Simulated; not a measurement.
# AlN− (sextet): correlated methods under varied settings

Aim: run AlN− (sextet) at one geometry under a spread of methods and options, and see what each costs and gives.

Method: the settings change from run to run; program: unnamed code, Gaussian basis.

17 further runs of the same task are left out: 7 that didn't finish, 10 set aside as unsound or not needed.

### 1 The geometry

The geometry is a PBE0/def2-TZVPD stationary point (not a proven minimum) of the parent state, kept for this charge and spin.

2 atoms, charge -1, spin multiplicity 6.

Atoms are counted from 1 here; the program's logs count them from 0.

Bond lengths: Al1–N2 1.852 Å.

### 2 BCCD on ROHF/cc-pVDZ

File in.yaml:

```yaml
crystal:
  periodic: [false, false, false]
  atoms:
    - {symbol: Al, position_ang: [0.000000, 0.000000, 0.000000]}
    - {symbol: N, position_ang: [0.000000, 0.000000, 1.852000]}
basis:
  gaussian: {orbitals: cc-pVDZ}
total_charge: -1
magnetization: {spin_polarized: false, initial_magnetization: 5}
correlation: {method: bccd, electrons: outside_noble_gas}
output: {forces: true}
```

The run is started by

```
> dft run in.yaml --threads 1 --pin off --events-out ev --progress --plain --max-ram 2393MiB
```

Standard output, shortened:

```text
Functional definition: HF
  name "HF"
  cite "Fock, Z. Phys. 61, 126 (1930) doi:10.1007/BF01340294"
  parent pbe
[...]
318 factors; integrals over basis functions are off by at most 4.1e-4 eV
[...]
mean field -8060.48371999 eV, -296.2173131176 hartree, gradient 1.3e-6 eV, S^2 8.750000; 6 other end points of the search recorded, 0 dependent functions left out
[...]
determinant -8060.48371999 eV, -296.2173131176 hartree, with singles and doubles -8064.61004406 eV, -296.3689527303 hartree
determinant -8058.82846009 eV, -296.1564834383 hartree, with singles and doubles -8062.81620907 eV, -296.3030305102 hartree
determinant -8057.97948692 eV, -296.1252842495 hartree, with singles and doubles -8062.35130059 eV, -296.2859454386 hartree
6 core orbitals not correlated: weight in the atoms' cores, before any rotation towards them, 1.000 or more for the frozen orbitals, at most 0.000 for the correlated occupied ones
reference -8060.48371999 eV, -296.2173131176 hartree; 7, 2 occupied and 19, 24 virtual orbitals, 318 factors
second order -3.34378392 eV of doubles, -0.10864679 eV of singles
cycle   1  -4.12975910 eV  change   -3.4e-3 eV  update   1.2e-2
[...]
cycle  13  -4.12665140 eV  change    3.9e-7 eV  update   5.9e-7
[...]
Total energy: -8064.61037140 eV, -296.3689647596 hartree
Atom 0 at     0.000000     0.000000     0.000000 Å, force     0.000000     0.000000    -3.691185 eV/Å
Atom 1 at     0.000000     0.000000     1.852000 Å, force    -0.000000     0.000000     3.691185 eV/Å
Dipole moment:    -0.000000    -0.000000     0.371957 e Å
```

Wall time 1.5 s (1 thread of Arm Neoverse V2, shared host).

From the report: correlation -4.1267 eV; largest double amplitude 0.06.

### 3 CCSDT(Q)/B on ROHF/STO-3G

File in.yaml:

```yaml
crystal:
  periodic: [false, false, false]
  atoms:
    - {symbol: Al, position_ang: [0.000000, 0.000000, 0.000000]}
    - {symbol: N, position_ang: [0.000000, 0.000000, 1.852000]}
basis:
  gaussian: {orbitals: STO-3G}
total_charge: -1
magnetization: {spin_polarized: false, initial_magnetization: 5}
correlation: {method: ccsdt_q_b, electrons: outside_noble_gas}
scf: {lower_state_search: light}
```

The command is unchanged.

Standard output, shortened:

```text
Functional definition: HF
  name "HF"
  cite "Fock, Z. Phys. 61, 126 (1930) doi:10.1007/BF01340294"
  parent pbe
[...]
223 factors; integrals over basis functions are off by at most 2.5e-8 eV
[...]
mean field -7951.45086265 eV, -292.2104295155 hartree, gradient 5.1e-6 eV, S^2 8.750000; 2 other end points of the search recorded, 0 dependent functions left out
[...]
determinant -7951.45086265 eV, -292.2104295155 hartree, with singles and doubles -7951.97849615 eV, -292.2298196889 hartree
determinant -7949.22337082 eV, -292.1285707004 hartree, with singles and doubles -7949.46788632 eV, -292.1375564794 hartree
6 core orbitals not correlated: weight in the atoms' cores, before any rotation towards them, 1.000 or more for the frozen orbitals, at most 0.000 for the correlated occupied ones
reference -7951.45086265 eV, -292.2104295155 hartree; 7, 2 occupied and 1, 6 virtual orbitals, 223 factors
second order -0.27576570 eV of doubles, -0.03892612 eV of singles
cycle   1  -0.42157466 eV  change   -1.1e-1 eV  update   3.5e-2
[...]
cycle  12  -0.52945041 eV  change    4.3e-7 eV  update   3.8e-7
perturbative correction 0.00000000 eV, 0.0000000000 hartree
Total energy: -7951.98031306 eV, -292.2298864592 hartree
```

Wall time 0.3 s (1 thread of Arm Neoverse V2, shared host).

From the report: correlation -0.5295 eV; T1 0.015; largest double amplitude 0.07.

### 4 BCCD/6-31G

File in.yaml:

```yaml
crystal:
  periodic: [false, false, false]
  atoms:
    - {symbol: Al, position_ang: [0.000000, 0.000000, 0.000000]}
    - {symbol: N, position_ang: [0.000000, 0.000000, 1.852000]}
basis:
  gaussian: {orbitals: 6-31G}
total_charge: -1
magnetization: {spin_polarized: true, initial_magnetization: 5}
hamiltonian: {xc: {name: B3LYP}, pseudopotentials: {relativity: none}}
correlation: {method: bccd, electrons: outside_noble_gas}
```

The command is unchanged.

Standard output, shortened:

```text
Functional definition: B3LYP
  name "B3LYP"
  cite "Stephens, Devlin, Chabalowski & Frisch, J. Phys. Chem. 98, 11623 (1994) doi:10.1021/j100096a001"
  cite "Becke, Phys. Rev. A 38, 3098 (1988) doi:10.1103/PhysRevA.38.3098"
  cite "Lee, Yang & Parr, Phys. Rev. B 37, 785 (1988) doi:10.1103/PhysRevB.37.785"
  cite "Vosko, Wilk & Nusair, Can. J. Phys. 58, 1200 (1980) doi:10.1139/p80-159"
[...]
270 factors; integrals over basis functions are off by at most 1.1e-4 eV
[...]
mean field -8079.93544883 eV, -296.9321509674 hartree, gradient 5.6e-7 eV, S^2 8.755631; 2 other end points of the search recorded, 0 dependent functions left out
6 core orbitals not correlated: weight in the atoms' cores, before any rotation towards them, 1.000 or more for the frozen orbitals, at most 0.000 for the correlated occupied ones
reference -8059.25936140 eV, -296.1723187692 hartree; 7, 2 occupied and 9, 14 virtual orbitals, 270 factors
second order -1.81556646 eV of doubles, -0.14288402 eV of singles
cycle   1  -2.18109854 eV  change   -2.3e-1 eV  update   4.8e-2
[...]
cycle  12  -2.31888863 eV  change   -6.7e-6 eV  update   9.7e-6
Total energy: -8061.57825003 eV, -296.2575363544 hartree
```

Run time: 1.1 s. Hardware: 1 thread of Arm Neoverse V2, shared host.

From the report: ⟨S²⟩ of the determinant 8.756 (pure sextet: 8.75); correlation -2.3189 eV; largest double amplitude 0.05.

### 5 CASSCF(9,7)/6-31G

File in.yaml:

```yaml
crystal:
  periodic: [false, false, false]
  atoms:
    - {symbol: Al, position_ang: [0.000000, 0.000000, 0.000000]}
    - {symbol: N, position_ang: [0.000000, 0.000000, 1.852000]}
basis:
  gaussian: {orbitals: 6-31G}
total_charge: -1
magnetization: {spin_polarized: false, initial_magnetization: 5}
correlation: {active_space: {window: {electrons: 9, orbitals: 7}}}
```

Launched as before.

Standard output:

```text
Functional definition: HF
  name "HF"
  cite "Fock, Z. Phys. 61, 126 (1930) doi:10.1007/BF01340294"
  parent pbe
  exchange = exact_x
  correlation = 0
270 factors; integrals over basis functions are off by at most 1.1e-4 eV
mean field evaluation 1: about -8053.6391 eV, gradient 2.9e1 eV
mean field evaluation 2: about -8053.7996 eV, gradient 2.8e1 eV
mean field evaluation 4: about -8059.1181 eV, gradient 6.5e0 eV
mean field evaluation 8: about -8059.4082 eV, gradient 6.3e-1 eV
mean field evaluation 16: about -8059.4231 eV, gradient 2.0e-6 eV
mean field evaluation 32: about -8057.7666 eV, gradient 3.0e-6 eV
mean field -8059.42311287 eV, -296.1783365249 hartree, gradient 2.0e-6 eV, S^2 8.750000; 3 other end points of the search recorded, 0 dependent functions left out
reference -8059.42311287 eV, -296.1783365249 hartree; 13, 8 occupied and 9, 14 virtual orbitals, 270 factors
state -8059.42998143 eV, -296.1785889398 hartree
Total energy: -8059.42998143 eV, -296.1785889398 hartree
```

It took 0.51 s on 1 thread of Arm Neoverse V2, shared host.

From the report: 21 determinants; active occupations 2.00, 2.00, 1.00, 1.00, 1.00, 1.00, 1.00.

### 6 BCCD on UHF/def2-mTZVP

File in.yaml:

```yaml
crystal:
  periodic: [false, false, false]
  atoms:
    - {symbol: Al, position_ang: [0.000000, 0.000000, 0.000000]}
    - {symbol: N, position_ang: [0.000000, 0.000000, 1.852000]}
basis:
  gaussian: {orbitals: def2-mTZVP}
total_charge: -1
magnetization: {spin_polarized: true, initial_magnetization: 5}
correlation: {method: bccd, electrons: all}
```

Same command.

Standard output, shortened:

```text
Functional definition: HF
  name "HF"
  cite "Fock, Z. Phys. 61, 126 (1930) doi:10.1007/BF01340294"
  parent pbe
[...]
345 factors; integrals over basis functions are off by at most 1.3e-3 eV
[...]
mean field -8061.30153279 eV, -296.2473671835 hartree, gradient 2.1e-6 eV, S^2 8.766972; 7 other end points of the search recorded, 0 dependent functions left out
determinant -8061.30153279 eV, -296.2473671835 hartree, with singles and doubles -8067.74071482 eV, -296.4840027586 hartree
determinant -8059.61138651 eV, -296.1852554534 hartree, with singles and doubles -8065.96741992 eV, -296.4188353728 hartree
determinant -8059.15035479 eV, -296.1683128501 hartree, with singles and doubles -8065.78801671 eV, -296.4122424266 hartree
reference -8061.30153279 eV, -296.2473671835 hartree; 13, 8 occupied and 28, 33 virtual orbitals, 345 factors
second order -5.79989263 eV of doubles, -0.00000000 eV of singles
cycle   1  -6.43128620 eV  change    7.9e-3 eV  update   7.0e-3
[...]
cycle   8  -6.43051710 eV  change   -5.2e-6 eV  update   1.1e-5
Total energy: -8067.73204989 eV, -296.4836843282 hartree
```

Run time: 3.2 s. Hardware: 1 thread of Arm Neoverse V2, shared host.

From the report: ⟨S²⟩ of the determinant 8.767 (pure sextet: 8.75); correlation -6.4305 eV; largest double amplitude 0.04.

### 7 BCCD(T) on UHF/def2-SVP

File in.yaml:

```yaml
crystal:
  periodic: [false, false, false]
  atoms:
    - {symbol: Al, position_ang: [0.000000, 0.000000, 0.000000]}
    - {symbol: N, position_ang: [0.000000, 0.000000, 1.852000]}
basis:
  gaussian: {orbitals: def2-SVP}
total_charge: -1
magnetization: {spin_polarized: true, initial_magnetization: 5}
correlation: {method: bccd_t, electrons: all, diis_vectors: 2}
accuracy: high
output: {forces: true}
```

Same command.

Standard output, shortened:

```text
Functional definition: HF
  name "HF"
  cite "Fock, Z. Phys. 61, 126 (1930) doi:10.1007/BF01340294"
  parent pbe
[...]
561 factors; integrals over basis functions are off by at most 3.9e-9 eV
[...]
mean field -8057.01477688 eV, -296.0898318094 hartree, gradient 1.5e-8 eV, S^2 8.764240; 5 other end points of the search recorded, 0 dependent functions left out
determinant -8057.01477688 eV, -296.0898318094 hartree, with singles and doubles -8061.05318850 eV, -296.2382406993 hartree
determinant -8055.36239622 eV, -296.0291079405 hartree, with singles and doubles -8059.30491766 eV, -296.1739929309 hartree
determinant -8054.50399526 eV, -295.9975622868 hartree, with singles and doubles -8058.71788371 eV, -296.1524198310 hartree
reference -8057.01477688 eV, -296.0898318094 hartree; 13, 8 occupied and 19, 24 virtual orbitals, 561 factors
second order -3.43897252 eV of doubles, -0.00000000 eV of singles
cycle   1  -4.03440998 eV  change    4.0e-3 eV  update   7.8e-3
[...]
cycle  25  -4.03344218 eV  change  -2.5e-10 eV  update   1.5e-9
perturbative correction -0.09482209 eV, -0.0034846476 hartree
[...]
Total energy: -8061.14304115 eV, -296.2415427231 hartree
Atom 0 at     0.000000     0.000000     0.000000 Å, force     0.000000    -0.000000    -3.240153 eV/Å
Atom 1 at     0.000000     0.000000     1.852000 Å, force    -0.000000     0.000000     3.240153 eV/Å
Dipole moment:     0.000000    -0.000000     0.276579 e Å
```

Wall time 11 s (1 thread of Arm Neoverse V2, shared host).

From the report: ⟨S²⟩ of the determinant 8.764 (pure sextet: 8.75); correlation -4.1283 eV; largest double amplitude 0.04.

### 8 CCSDT on ROHF/cc-pVDZ

File in.yaml:

```yaml
crystal:
  periodic: [false, false, false]
  atoms:
    - {symbol: Al, position_ang: [0.000000, 0.000000, 0.000000]}
    - {symbol: N, position_ang: [0.000000, 0.000000, 1.852000]}
basis:
  gaussian: {orbitals: cc-pVDZ}
total_charge: -1
magnetization: {spin_polarized: false, initial_magnetization: 5}
correlation: {method: ccsdt, electrons: all}
```

Launched as before.

Standard output, shortened:

```text
Functional definition: HF
  name "HF"
  cite "Fock, Z. Phys. 61, 126 (1930) doi:10.1007/BF01340294"
  parent pbe
[...]
570 factors; integrals over basis functions are off by at most 1.9e-7 eV
[...]
mean field -8060.48389314 eV, -296.2173194805 hartree, gradient 1.3e-6 eV, S^2 8.750000; 6 other end points of the search recorded, 0 dependent functions left out
[...]
determinant -8060.48389314 eV, -296.2173194805 hartree, with singles and doubles -8064.78084099 eV, -296.3752294015 hartree
determinant -8058.82863394 eV, -296.1564898269 hartree, with singles and doubles -8062.98598397 eV, -296.3092696228 hartree
determinant -8057.97964679 eV, -296.1252901249 hartree, with singles and doubles -8062.52527135 eV, -296.2923387464 hartree
reference -8060.48389314 eV, -296.2173194805 hartree; 13, 8 occupied and 19, 24 virtual orbitals, 570 factors
second order -3.52149360 eV of doubles, -0.11018297 eV of singles
cycle   1  -4.07585528 eV  change   -4.4e-1 eV  update   6.5e-2
[...]
cycle  18  -4.42330835 eV  change    1.0e-6 eV  update   2.0e-6
Total energy: -8064.90720148 eV, -296.3798730640 hartree
```

Run time: 15 s. Hardware: 1 thread of Arm Neoverse V2, shared host; peak memory 0.29 GiB.

From the report: correlation -4.4233 eV; T1 0.026; largest double amplitude 0.06.

### 9 CCSD(T) on ROHF/aug-cc-pVDZ

in.yaml: that of step 8 with these lines changed.

```diff
@@ -6,5 +6,5 @@
 basis:
-  gaussian: {orbitals: cc-pVDZ}
+  gaussian: {orbitals: aug-cc-pVDZ}
 total_charge: -1
 magnetization: {spin_polarized: false, initial_magnetization: 5}
-correlation: {method: ccsdt, electrons: all}
+correlation: {method: ccsd_t, electrons: all}
```

Same command.

Standard output, shortened:

```text
Functional definition: HF
  name "HF"
  cite "Fock, Z. Phys. 61, 126 (1930) doi:10.1007/BF01340294"
  parent pbe
[...]
503 factors; integrals over basis functions are off by at most 8.6e-4 eV
[...]
mean field -8061.09152227 eV, -296.2396494392 hartree, gradient 2.8e-6 eV, S^2 8.750000; 15 other end points of the search recorded, 0 dependent functions left out
[...]
determinant -8061.09152227 eV, -296.2396494392 hartree, with singles and doubles -8065.73692951 eV, -296.4103650066 hartree
determinant -8059.88346484 eV, -296.1952541476 hartree, with singles and doubles -8064.53792169 eV, -296.3663022821 hartree
determinant -8059.60974765 eV, -296.1851952265 hartree, with singles and doubles -8064.22225494 eV, -296.3547017427 hartree
determinant -8059.53276895 eV, -296.1823663115 hartree, with singles and doubles -8064.04810909 eV, -296.3483020010 hartree
[...]
determinant -8059.31091975 eV, -296.1742135038 hartree, with singles and doubles -8063.92552614 eV, -296.3437971607 hartree
determinant -8058.38719632 eV, -296.1402672937 hartree, with singles and doubles -8062.88761193 eV, -296.3056545169 hartree
determinant -8058.06924926 eV, -296.1285829547 hartree, with singles and doubles -8062.53476400 eV, -296.2926875948 hartree
determinant -8058.03786169 eV, -296.1274294828 hartree, with singles and doubles -8062.44079570 eV, -296.2892343234 hartree
determinant -8058.03164627 eV, -296.1272010705 hartree, with singles and doubles -8062.78658526 eV, -296.3019418552 hartree
reference -8061.09152227 eV, -296.2396494392 hartree; 13, 8 occupied and 37, 42 virtual orbitals, 503 factors
second order -3.82498145 eV of doubles, -0.11223450 eV of singles
cycle   1  -4.64642690 eV  change   -1.0e-3 eV  update   1.5e-3
[...]
cycle   8  -4.64759159 eV  change    9.4e-6 eV  update   8.2e-6
perturbative correction -0.15009603 eV, -0.0055159275 hartree
Total energy: -8065.88920989 eV, -296.4159612072 hartree
```

It took 14 s on 1 thread of Arm Neoverse V2, shared host.

From the report: correlation -4.7977 eV; T1 0.024; largest double amplitude 0.07.

### 10 BCCD on UHF/aug-cc-pVDZ

File in.yaml:

```yaml
crystal:
  periodic: [false, false, false]
  atoms:
    - {symbol: Al, position_ang: [0.000000, 0.000000, 0.000000]}
    - {symbol: N, position_ang: [0.000000, 0.000000, 1.852000]}
basis:
  gaussian: {orbitals: aug-cc-pVDZ, fitting: {mean_field: def2-universal-jkfit}}
total_charge: -1
magnetization: {spin_polarized: true, initial_magnetization: 5}
correlation: {method: bccd, electrons: outside_noble_gas}
output: {forces: true}
```

Same command.

Standard output, shortened:

```text
Functional definition: HF
  name "HF"
  cite "Fock, Z. Phys. 61, 126 (1930) doi:10.1007/BF01340294"
  parent pbe
[...]
205 factors; integrals over basis functions are off by at most 2.3e-1 eV
[...]
mean field -8061.28283795 eV, -296.2466801607 hartree, gradient 5.8e-7 eV, S^2 8.769370; 16 other end points of the search recorded, 0 dependent functions left out
determinant -8061.28283795 eV, -296.2466801607 hartree, with singles and doubles -8065.54938214 eV, -296.4034727679 hartree
determinant -8060.10254709 eV, -296.2033052718 hartree, with singles and doubles -8064.36547120 eV, -296.3599648432 hartree
determinant -8059.83122635 eV, -296.1933344184 hartree, with singles and doubles -8064.05031611 eV, -296.3483831072 hartree
determinant -8059.74761822 eV, -296.1902618765 hartree, with singles and doubles -8063.86428515 eV, -296.3415465956 hartree
[...]
determinant -8058.18505892 eV, -296.1328388812 hartree, with singles and doubles -8062.25082714 eV, -296.2822531074 hartree
determinant -8057.91900634 eV, -296.1230616294 hartree, with singles and doubles -8062.09670308 eV, -296.2765891528 hartree
6 core orbitals not correlated: weight in the atoms' cores, before any rotation towards them, 1.000 or more for the frozen orbitals, at most 0.000 for the correlated occupied ones
reference -8061.28283795 eV, -296.2466801607 hartree; 7, 2 occupied and 37, 42 virtual orbitals, 205 factors
second order -3.55068669 eV of doubles, -0.00000000 eV of singles
cycle   1  -4.25865083 eV  change    7.9e-3 eV  update   1.0e-2
[...]
cycle  13  -4.25748500 eV  change    4.1e-7 eV  update   6.3e-7
[...]
Total energy: -8065.54032294 eV, -296.4031398486 hartree
Atom 0 at     0.000000     0.000000     0.000000 Å, force    -0.000000     0.000000    -3.368530 eV/Å
Atom 1 at     0.000000     0.000000     1.852000 Å, force     0.000000    -0.000000     3.368530 eV/Å
Dipole moment:     0.000000     0.000000     0.592031 e Å
```

It took 4.7 s on 1 thread of Arm Neoverse V2, shared host.

From the report: ⟨S²⟩ of the determinant 8.769 (pure sextet: 8.75); correlation -4.2575 eV; largest double amplitude 0.07.

### 11 The runs in one table

Where basis and cores are those of an earlier UCCSDT(Q)/aug-cc-pVDZ run (-8065.7334 eV), and the state is the same kind, the miss against it is given.

```tsv
level	correlated	functions	energy (eV)	from UCCSDT(Q) (meV)	time
BCCD on ROHF/cc-pVDZ	outside noble gas	32	-8064.6104		1.5 s
CCSDT(Q)/B on ROHF/STO-3G	outside noble gas	14	-7951.9803		0.3 s
BCCD/6-31G (on B3LYP orbitals)	outside noble gas	22	-8061.5783		1.1 s
CASSCF(9,7)/6-31G		22	-8059.4300		0.51 s
BCCD on UHF/def2-mTZVP	all	41	-8067.7320		3.2 s
BCCD(T) on UHF/def2-SVP	all	32	-8061.1430		11 s
CCSDT on ROHF/cc-pVDZ	all	32	-8064.9072		15 s
CCSD(T) on ROHF/aug-cc-pVDZ	all	50	-8065.8892		14 s
BCCD on UHF/aug-cc-pVDZ	outside noble gas	50	-8065.5403	193.0	4.7 s
```

### 12 Outcome

| quantity | value |
| --- | --- |
| runs | 9 |
| quickest | CCSDT(Q)/B on ROHF/STO-3G, 0.3 s |
| slowest | CCSDT on ROHF/cc-pVDZ, 15 s |

What this shows: Total energies in different bases, with other cores or another treatment of relativity can't be set against each other. CCSDT on ROHF/cc-pVDZ took 50 times as long as CCSDT(Q)/B on ROHF/STO-3G; the jobs differ in more than the method.
